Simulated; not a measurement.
With PBE (plane waves, PAW), Ga₂O₃ in the monoclinic phase (C2/m; Pearson symbol mS20) relaxes to a = 12.455 Å, b = 3.083 Å, c = 5.877 Å, β = 103.7°. Ga on 4i has 6 nearest neighbours from 1.97 Å (octahedral); Ga on 4i has 4 nearest neighbours from 1.86 Å (tetrahedral); O on 4i has 3 nearest neighbours from 1.86 Å (trigonal planar). Its formation energy from the elements is -1.81 eV/atom, with no fitted shifts.

The Kohn–Sham gap is 2.01 eV (smallest direct gap 2.04 eV). Gap from PBE with spin–orbit coupling: 2.01 eV. The electron mass is 0.22, 0.22, 0.23 mₑ (principal values). The hole mass is 3.4, 4.0, 4.7 mₑ (principal values).

An equation-of-state fit gives a bulk modulus of 153 GPa.

Measured, for comparison: gap (eV) 4.85 [ARPES, indirect, as cited; room temperature; as given in Kelsey A. Mengle, Guangsha Shi, Dylan Bayerl et al., Applied Physics Letters (2016), arXiv:1902.02681] against 2.01 (2.01 with spin–orbit coupling). The calculation is for a static lattice.

The cell was relaxed with PBE under the symmetry of its start. The references are the lowest solids computed at this level, not always the standard phases (solids in place of the gases). Spin–orbit coupling is left out wherever it is not named.

Potentials: the earlier of the program's two PAW sets.
